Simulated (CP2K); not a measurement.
# GFN1-xTB run of C3H6O (acetone)

Aim: the energy change on altering one bond length of C3H6O (acetone) at GFN1-xTB, from 2 runs. 

The calculation is run with CP2K 2026.2.

**What was measured.**

NIST CCCBDB quotes, for the gas: dipole moment 2.88 D.

The runs below try to reproduce these values; the comparison stands at the end.

### Step 1. The molecule

The species is C3H6O (10 atoms), typed as a singlet with charge 0. As SMILES, `CC(C)=O`. The coordinates come from a PBE0-D4/def2-TZVP relaxation.

Bond lengths: C1–C2 1.506 Å, C2–C3 1.506 Å, C2–O4 1.206 Å, C1–H5 1.093 Å, C1–H6 1.094 Å, C1–H7 1.088 Å, C3–H8 1.094 Å, C3–H9 1.088 Å, C3–H10 1.093 Å. Some angles: C1–C2–C3 116.4°, C1–C2–O4 121.8°, C3–C2–O4 121.8°, C2–C1–H5 110.6°, C2–C1–H6 109.7°, C2–C1–H7 110.1°, C2–C3–H8 109.7°, C2–C3–H9 110.1°, C2–C3–H10 110.6°, H5–C1–H6 106.8°.

### Step 2. A single-point energy at GFN1-xTB

The input, molecule.xyz:

```xyz
10

C     -0.763500     0.843700    -0.605500
C      0.498000     0.046700    -0.400600
C      0.525100    -0.866200     0.797100
O      1.435000     0.134800    -1.154100
H     -1.637300     0.186500    -0.611300
H     -0.898500     1.540800     0.227000
H     -0.707800     1.399400    -1.539600
H     -0.233900    -1.646100     0.683600
H      1.506700    -1.325600     0.895800
H      0.276100    -0.314000     1.707400
```

The input, run.inp:

```
&GLOBAL
    PROJECT_NAME run
    RUN_TYPE ENERGY
    PRINT_LEVEL MEDIUM
&END GLOBAL

&FORCE_EVAL
    METHOD Quickstep
    &DFT
        CHARGE 0
        MULTIPLICITY 1
        &QS
            METHOD XTB
            EPS_DEFAULT 1.0E-10
            &XTB
                GFN_TYPE 1
                CHECK_ATOMIC_CHARGES F
            &END XTB
        &END QS
        &POISSON
            PERIODIC NONE
            POISSON_SOLVER ANALYTIC
        &END POISSON
        &SCF
            SCF_GUESS ATOMIC
            EPS_SCF 1.0E-07
            MAX_SCF 150
            ADDED_MOS 8
            &DIAGONALIZATION
                ALGORITHM STANDARD
            &END DIAGONALIZATION
            &MIXING
                METHOD BROYDEN_MIXING
                ALPHA 0.4
                NBUFFER 8
            &END MIXING
        &END SCF
        &PRINT
            &MOMENTS
                PERIODIC F
                REFERENCE COM
                MAX_MOMENT 1
            &END MOMENTS
            &MO ON
                ENERGIES T
                OCCUPATION_NUMBERS T
                NDIGITS 6
                &EACH
                    QS_SCF 0
                &END EACH
                ADD_LAST NUMERIC
            &END MO
            &HIRSHFELD OFF
            &END HIRSHFELD
        &END PRINT
    &END DFT
    &SUBSYS
        &CELL
            ABC [angstrom] 13.1 13.2 13.2
            PERIODIC NONE
        &END CELL
        &TOPOLOGY
            COORD_FILE_NAME molecule.xyz
            COORD_FILE_FORMAT XYZ
            &CENTER_COORDINATES
            &END CENTER_COORDINATES
        &END TOPOLOGY
    &END SUBSYS
&END FORCE_EVAL
```

Launch:

```bash
$ OMP_NUM_THREADS=1 cp2k.psmp -i run.inp > run.out 2>&1
```

Standard output:

```text
CP2K| version string:                                       CP2K version 2026.2
 CP2K| Input file name                                                   run.inp

 GLOBAL| Basis set file name                                           BASIS_SET
 GLOBAL| Potential file name                                           POTENTIAL
 GLOBAL| Coordinate file name                                       molecule.xyz
 GLOBAL| Method name                                                        CP2K
 GLOBAL| Project name                                                        run
 GLOBAL| Run type                                                         ENERGY
 GLOBAL| FFT library                                                       FFTW3
 GLOBAL| Diagonalization library                                       ScaLAPACK
 GLOBAL| Global print level                                               MEDIUM
 GLOBAL| Total number of message passing processes                             1
 GLOBAL| Number of threads for this process                                    1
 GLOBAL| CPU model name                                                  UNKNOWN

[... 38 lines left out ...]
 xTB| tblite SCC mixer max weight:                                     1.000E+05
[... 127 lines left out ...]
  Step     Update method      Time    Convergence         Total energy    Change
[... 35 lines left out ...]
  Core Hamiltonian energy:                                    -14.48847188409729
[... 1 line left out ...]
  Electronic energy:                                            0.04713679228922
[... 1 line left out ...]
  Dispersion energy:                                           -0.00249941479141
[... 14 lines left out ...]
 TB_DIPOLE| Dipole type                                             non-periodic
[... 1 line left out ...]
 TB_DIPOLE| Moment [a.u.]          -1.02101415      -0.09584825       0.82118910
[... 1 line left out ...]
 TB_DIPOLE| Derivative [a.u.]       0.00000000       0.00000000       0.00000000
[... 46 lines left out ...]
 -------------------------------------------------------------------------------
```

Wall time 0.59 s (1 thread of Arm Neoverse N1, shared host); peak memory 0.15 GiB.

### Step 3. The distorted shape, same level

The input, molecule.xyz:

```xyz
10

C     -0.665302     0.797742    -0.595626
C      0.596198     0.000742    -0.390726
C      0.623298    -0.912158     0.806974
O      1.533198     0.088842    -1.144226
H     -1.539102     0.140542    -0.601426
H     -0.800302     1.494842     0.236874
H     -0.609602     1.353442    -1.529726
H     -0.135702    -1.692058     0.693474
H      1.506700    -1.325600     0.895800
H      0.374298    -0.359958     1.717274
```

The input, job.inp:

```
&GLOBAL
   PROJECT job
   RUN_TYPE ENERGY
   PRINT_LEVEL MEDIUM
&END GLOBAL

&FORCE_EVAL
   METHOD QUICKSTEP
   &DFT
      &QS
         METHOD XTB
         EPS_DEFAULT 1.0E-10
         &XTB
            GFN_TYPE 1
            CHECK_ATOMIC_CHARGES F
         &END XTB
      &END QS
      &POISSON
         PERIODIC NONE
         POISSON_SOLVER ANALYTIC
      &END POISSON
      # SCF settings
      &SCF
         SCF_GUESS ATOMIC
         EPS_SCF 1.0E-07
         MAX_SCF 150
         ADDED_MOS 8
         &DIAGONALIZATION
            ALGORITHM STANDARD
         &END DIAGONALIZATION
         &MIXING
            METHOD BROYDEN_MIXING
            ALPHA 0.4
            NBUFFER 8
         &END MIXING
      &END SCF
      # extra output
      &PRINT
         &MOMENTS
            PERIODIC F
            REFERENCE COM
            MAX_MOMENT 1
         &END MOMENTS
         &MO ON
            ENERGIES T
            OCCUPATION_NUMBERS T
            NDIGITS 6
            &EACH
               QS_SCF 0
            &END EACH
            ADD_LAST NUMERIC
         &END MO
         &HIRSHFELD OFF
         &END HIRSHFELD
      &END PRINT
   &END DFT
   # structure
   &SUBSYS
      &CELL
         ABC 13.1 13.2 13.2
         PERIODIC NONE
      &END CELL
      &TOPOLOGY
         COORD_FILE_NAME molecule.xyz
         COORD_FILE_FORMAT XYZ
         &CENTER_COORDINATES
         &END CENTER_COORDINATES
      &END TOPOLOGY
   &END SUBSYS
&END FORCE_EVAL
```

Launch:

```bash
$ OMP_NUM_THREADS=1 cp2k.psmp -i job.inp > job.out 2>&1
```

Standard output:

```text
CP2K| version string:                                       CP2K version 2026.2
 CP2K| Input file name                                                   job.inp

 GLOBAL| Basis set file name                                           BASIS_SET
 GLOBAL| Potential file name                                           POTENTIAL
 GLOBAL| Coordinate file name                                       molecule.xyz
 GLOBAL| Method name                                                        CP2K
 GLOBAL| Project name                                                        job
 GLOBAL| Run type                                                         ENERGY
 GLOBAL| FFT library                                                       FFTW3
 GLOBAL| Diagonalization library                                       ScaLAPACK
 GLOBAL| Global print level                                               MEDIUM
 GLOBAL| Total number of message passing processes                             1
 GLOBAL| Number of threads for this process                                    1
 GLOBAL| CPU model name                                                  UNKNOWN

[... 38 lines left out ...]
 xTB| tblite SCC mixer max weight:                                     1.000E+05
[... 127 lines left out ...]
  Step     Update method      Time    Convergence         Total energy    Change
[... 50 lines left out ...]
  Core Hamiltonian energy:                                    -14.50121172821601
[... 1 line left out ...]
  Electronic energy:                                            0.04708965838137
[... 1 line left out ...]
  Dispersion energy:                                           -0.00250586603407
[... 14 lines left out ...]
 TB_DIPOLE| Dipole type                                             non-periodic
[... 1 line left out ...]
 TB_DIPOLE| Moment [a.u.]          -1.01741318      -0.10017090       0.82422705
[... 1 line left out ...]
 TB_DIPOLE| Derivative [a.u.]       0.00000000       0.00000000       0.00000000
[... 46 lines left out ...]
 -------------------------------------------------------------------------------
```

Wall time 0.63 s (1 thread of Arm Neoverse N1, shared host); peak memory 0.15 GiB.

### Step 4. Summary of results

Level: GFN1-xTB.

```
                                                         quantity         value
                                        first shape: total energy  -14.27375 Eh
           first shape: dipole moment (from atomic charges alone)        3.34 D
                                         first shape: HOMO energy     -12.15 eV
                                         first shape: LUMO energy      -7.61 eV
                                       first shape: HOMO–LUMO gap       4.55 eV
                                   first shape: dispersion energy  -6.56 kJ/mol
                                    distorted shape: total energy  -14.26478 Eh
       distorted shape: dipole moment (from atomic charges alone)        3.34 D
                                     distorted shape: HOMO energy     -12.15 eV
                                     distorted shape: LUMO energy      -7.61 eV
                                   distorted shape: HOMO–LUMO gap       4.54 eV
                               distorted shape: dispersion energy  -6.58 kJ/mol
energy change with the C3–H9 bond shortened from 1.088 to 0.979 Å      0.244 eV
```

In words: With the C3–H9 bond shortened from 1.088 to 0.979 Å the energy rises by 0.24 eV (23.6 kJ/mol). The first shape isn't relaxed at this level, so the change isn't measured from a minimum. Mulliken charges (first shape) run from -0.49 on O4 to +0.41 on C2. Experiment gives 2.88 D for the dipole moment (NIST CCCBDB), so the computed value is 0.46 D (16 %) too high. Mulliken charges (distorted shape) run from -0.49 on O4 to +0.41 on C2.
